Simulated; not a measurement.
EuS:
```
EuS
1.0
    0.00000     2.86236     2.86236
    2.86236     0.00000     2.86236
    2.86236     2.86236     0.00000
Eu S
1 1
Direct
  0.00000   0.00000   0.00000
  0.50000   0.50000   0.50000
```
The run started spin-polarised and ended ferromagnetic.

Relaxed with PBEsol. Special points in fractions of this cell's reciprocal vectors: Γ (0.000, 0.000, 0.000); X (0.500, 0.000, 0.500); U (0.625, 0.250, 0.625); K (0.375, 0.375, 0.750); L (0.500, 0.500, 0.500); W (0.500, 0.250, 0.750).

List the band energies nearest the Fermi level at these points for the unnamed program at the PBEsol level (PAW).

In eV from the Fermi level; about four levels below and three above (degenerate sets whole), none deeper than 8.9 eV; points with the same levels are listed once.

| k | below | above |
|---|---|---|
| Γ ↑ | -0.44 -0.24 -0.24 -0.24 | 0.21 0.21 0.21 |
| X ↑ | -0.31 -0.31 -0.26 0.00 0.00 | 3.31 3.95 5.24 |
| U ↑ | -0.32 -0.31 -0.26 -0.18 | 0.85 4.10 4.51 |
| L ↑ | -0.30 -0.30 -0.25 -0.23 | 3.32 3.68 4.07 4.07 |
| W ↑ | -0.33 -0.33 -0.29 -0.26 -0.22 | 2.09 2.09 4.04 |
| Γ ↓ | -2.48 -2.48 -2.48 | 1.77 1.77 1.77 |
| X ↓ | -3.59 -2.80 -2.80 -0.46 | 4.09 4.16 4.18 |
| U ↓ | -3.99 -3.55 -3.35 | 1.02 3.71 4.01 |
| L ↓ | -5.40 -3.89 -3.89 | 2.88 3.90 3.90 |
| W ↓ | -4.07 -3.44 -3.44 | 2.22 2.22 4.19 4.19 4.19 |

Space group Fm-3m (rock salt). Symmetry was held in the PBEsol relaxation. Magnetic state: ferromagnetic, chosen from 3 collinear starts compared on coarse meshes (ties went to the first, and starts can fall back to one state), not a proven ground state. The 4f shell is in the valence, and the state reached may lie above the lowest one. No Hubbard U is applied. The measured gap is 1.65 eV (compiled measured gap; kind and temperature not stated; temperature not stated; as given in Manish Kothakonda, Aaron D. Kaplan, Eric B. Isaacs et al., ACS Materials Au (2022), arXiv:2208.02841), which this level misses. Spin–orbit coupling is left out wherever it is not named.

Potentials: the later of the program's two PAW sets.
